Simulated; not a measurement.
**How well does each level of theory give the band gap of chalcopyrite AgInS₂?**

Reference value: 1.87 eV (measured, temperature not stated, not corrected to a static lattice, direct or pseudo-direct at Γ; as tabulated in Ghosh et al. (2024), arXiv:2401.16805).

Problem. What do LDA, PBEsol, r²SCAN, r²SCAN+rVV10 give, and how far is each from the reference?

Solution. 
```csv
level (code),value (eV),cell (Å³/atom),difference (eV)
LDA,0.19,23.05,-1.68
PBEsol,0.26,23.85,-1.61
r²SCAN,0.82,24.62,-1.05
r²SCAN+rVV10,0.78,24.24,-1.09
```

Closest of the ranked levels: r²SCAN (-1.05 eV). Among them LDA (-1.68 eV) misses by most. No ranked level lands within 0.3 eV. Even the nearest is off by 1.05 eV. All 4 levels lie below the reference.

Semilocal Kohn–Sham gaps run low as a rule, and all computed gaps are for a static lattice, while measured ones hold electron–phonon shifts unless said otherwise. Levels without +SOC have no spin–orbit coupling; where heavier elements are present it shifts gaps, mostly down, and can invert bands.  Each level is taken at its own relaxed cell. Cutoffs differ between the levels. The program's density-functional and Hartree–Fock values are scalar-relativistic unless marked +SOC, with PAW data made under PBE.

Differences are worked out from the printed values.

The program is a first-principles code.
